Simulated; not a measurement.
# The cluster Na2F2: one molecule under many settings

How do the results and run time of the cluster Na2F2 respond when the settings are drawn wide?

Program: an electronic-structure code, Gaussian basis. Level of theory: the settings change from run to run. These are calculated values, not measurements.

1 further run of the same task is left out (set aside as unsound or not needed). Runs told in other sessions of the task aren't counted.

## (1) The molecule

An earlier PBE0-D4 in a triple-zeta def2 set relaxation fixed the geometry.

4 atoms, charge 0, spin multiplicity 1.

Atoms are counted from 1 here; the program's logs count them from 0.

Bond lengths: Na1–F3 2.070 Å, Na1–F4 2.070 Å, Na2–F3 2.070 Å, Na2–F4 2.070 Å. Angles: F3–Na1–F4 93.6°, F3–Na2–F4 93.6°, Na1–F3–Na2 86.4°, Na1–F4–Na2 86.4°.

As a file:

```
Na   -0.7074    0.3490   -1.1771
Na    0.7076   -0.3492    1.1770
F    -0.9408   -1.1595    0.2216
F     0.9406    1.1597   -0.2215
```

## (2) wB97M-V/cc-pVTZ

This run has atoms shaken by 0.08 Å, a grid of angular degree 47, a point charge of 0.50 e beside it.

File in.yaml:

```yaml
crystal:
  periodic: [false, false, false]
  atoms:
    - {symbol: Na, position_ang: [-0.760672, 0.263738, -1.234241]}
    - {symbol: Na, position_ang: [0.720333, -0.447563, 1.256158]}
    - {symbol: F, position_ang: [-0.939207, -1.100005, 0.266982]}
    - {symbol: F, position_ang: [0.934444, 1.271714, -0.311785]}
basis:
  gaussian: {orbitals: cc-pVTZ, final_grid: {core_spheres: 20, valence_spheres: 16, degree: 47}, point_charges: [{charge: 0.50, position_ang: [5.213, -0.647, 0.628]}]}
hamiltonian: {xc: {name: wB97M-V}}
scf: {omitted_lower_state_checks: [starts]}
```

Run with:

```console
$ dft run in.yaml --threads 4 --pin off --events-out ev --progress --plain --max-ram 3916MiB
```

Standard output (excerpt; [...] marks lines left out):

```text
Functional definition: wB97M-V
  name "wB97M-V"
  cite "Mardirossian & Head-Gordon, J. Chem. Phys. 144, 214110 (2016) doi:10.1063/1.4952647"
  cite "Becke, J. Chem. Phys. 107, 8554 (1997) doi:10.1063/1.475007"
  cite "Vydrov & Van Voorhis, J. Chem. Phys. 133, 244103 (2010) doi:10.1063/1.3521275"
  # Of w^i u^j: cxij and so on, Table III.
[...]
  gx(w, u) = 1 - cx + cx01*u + cx10*w
  gss(w, u) = css00 + css04*u^4 + css10*w + css20*w^2 + css43*w^4*u^3
  gos(w, u) = cos00 + cos10*w + (cos20 + cos21*u)*w^2 + (cos60 + cos61*u)*w^6
[...]
      + integral(e_c_pw_mod_opposite_spin*gos(b97_w_opposite, b97_u_opposite)) + vv10(b, c)
[...]
820 factors; their error is unknown
246 factors; integrals over basis functions are off by at most 2.0e-4 eV
[...]
mean field -14270.92697360 eV, -524.4468930980 hartree, gradient 3.3e-5 eV, S^2 0.000000; 0 other end points of the search recorded, 0 dependent functions left out
reference -14270.92706077 eV, -524.4468963015 hartree; 20, 20 occupied and 108, 108 virtual orbitals, 820 factors
Total energy: -14270.92706077 eV, -524.4468963015 hartree
Checks for a lower state left out: starts
```

Wall time 3.7 s (4 threads of Arm Neoverse V2, shared host).

## (3) B2PLYP/6-31G

Options: multiplicity 3, coordinates scaled by 0.96.

File in.yaml:

```yaml
crystal:
  periodic: [false, false, false]
  atoms:
    - {symbol: Na, position_ang: [-0.679108, 0.335041, -1.130029]}
    - {symbol: Na, position_ang: [0.679287, -0.335205, 1.129895]}
    - {symbol: F, position_ang: [-0.903183, -1.113167, 0.212779]}
    - {symbol: F, position_ang: [0.903013, 1.113341, -0.212636]}
basis:
  gaussian: {orbitals: 6-31G}
magnetization: {spin_polarized: true, initial_magnetization: 2}
hamiltonian: {xc: {name: B2PLYP}}
scf: {omitted_lower_state_checks: [starts]}
output: {forces: true}
```

The command is unchanged.

Standard output (excerpt; [...] marks lines left out):

```text
Functional definition: B2PLYP
  name "B2PLYP"
  cite "Grimme, J. Chem. Phys. 124, 034108 (2006) doi:10.1063/1.2148954"
  cite "Becke, Phys. Rev. A 38, 3098 (1988) doi:10.1103/PhysRevA.38.3098"
  cite "Lee, Yang & Parr, Phys. Rev. B 37, 785 (1988) doi:10.1103/PhysRevB.37.785"
[...]
434 factors; integrals over basis functions are off by at most 1.6e-4 eV
[...]
mean field -14249.00863518 eV, -523.6414090180 hartree, gradient 2.1e-6 eV, S^2 2.016274; 0 other end points of the search recorded, 0 dependent functions left out
4 core orbitals not correlated: weight in the atoms' cores, before any rotation towards them, 1.000 or more for the frozen orbitals, at most 0.000 for the correlated occupied ones
reference -14249.00875203 eV, -523.6414133122 hartree; 17, 15 occupied and 23, 25 virtual orbitals, 434 factors
second order -9.19618633 eV of doubles, -0.00000000 eV of singles
[...]
Total energy: -14251.49172234 eV, -523.7326607881 hartree
Atom 0 at    -0.679108     0.335041    -1.130029 Å, force    -1.274696     0.628444    -2.121905 eV/Å
Atom 1 at     0.679287    -0.335205     1.129895 Å, force     1.275864    -0.629401     2.120700 eV/Å
Atom 2 at    -0.903183    -1.113167     0.212779 Å, force    -0.478185    -0.588026     0.112833 eV/Å
Atom 3 at     0.903013     1.113341    -0.212636 Å, force     0.477016     0.588983    -0.111627 eV/Å
Dipole moment:    -0.000053     0.000014    -0.000008 e Å
Checks for a lower state left out: starts
```

It took 5.5 s on 4 threads of Arm Neoverse V2, shared host.

Largest force 2.554 eV/Å, dipole 0.00 D, ⟨S²⟩ 2.016.

## (4) B97M-V/6-31G

This run has coordinates scaled by 0.96, the search for lower states set to full.

in.yaml, as its differences from that of step 3:

```diff
@@ -9,5 +9,3 @@
   gaussian: {orbitals: 6-31G}
-magnetization: {spin_polarized: true, initial_magnetization: 2}
-hamiltonian: {xc: {name: B2PLYP}}
-scf: {omitted_lower_state_checks: [starts]}
-output: {forces: true}
+hamiltonian: {xc: {name: B97M-V}}
+scf: {lower_state_search: full}
```

Same command.

Standard output (excerpt; [...] marks lines left out):

```text
Functional definition: B97M-V
  name "B97M-V"
  cite "Mardirossian & Head-Gordon, J. Chem. Phys. 142, 074111 (2015) doi:10.1063/1.4907719"
  cite "Becke, J. Chem. Phys. 107, 8554 (1997) doi:10.1063/1.475007"
  cite "Vydrov & Van Voorhis, J. Chem. Phys. 133, 244103 (2010) doi:10.1063/1.3521275"
  # Of w^i u^j: cxij and so on, Table III.
[...]
  gx(w, u) = cx00 + cx01*u + cx02*u^2 + (cx10 + cx11*u)*w
  gss(w, u) = css00 + css02*u^2 + css10*w + (css32*w^3 + css42*w^4)*u^2
  gos(w, u) = cos00 + cos01*u + cos03*u^3 + cos10*w + cos32*w^3*u^2
[...]
      + integral(e_c_pw_mod_opposite_spin*gos(b97_w_opposite, b97_u_opposite)) + vv10(b, c)
526 factors; their error is unknown
[...]
mean field -14264.81070943 eV, -524.2221245357 hartree, gradient 1.9e-5 eV, S^2 0.000000; 0 other end points of the search recorded, 0 dependent functions left out
reference -14264.81079263 eV, -524.2221275932 hartree; 20, 20 occupied and 24, 24 virtual orbitals, 526 factors
Total energy: -14264.81079263 eV, -524.2221275932 hartree
```

Run time: 2.5 s. Hardware: 4 threads of Arm Neoverse V2, shared host.

## (5) The runs in one table

```csv
level,charge,multiplicity,geometry,functions,energy (eV),time
wB97M-V/cc-pVTZ,0,1,"shaken, point charge",128,-14270.927,3.7 s
B2PLYP/6-31G,0,3,scaled,44,-14251.492,5.5 s
B97M-V/6-31G,0,1,scaled,44,-14264.811,2.5 s
```

## (6) What came out

| quantity | value |
| --- | --- |
| runs | 3 |
| quickest | B97M-V/6-31G, 2.5 s |
| slowest | B2PLYP/6-31G, 5.5 s |

The runs differ in state or geometry as well as level, so their energies can't be set against each other. B2PLYP/6-31G took 2 times as long as B97M-V/6-31G. The jobs differ in tasks and options as well as level.
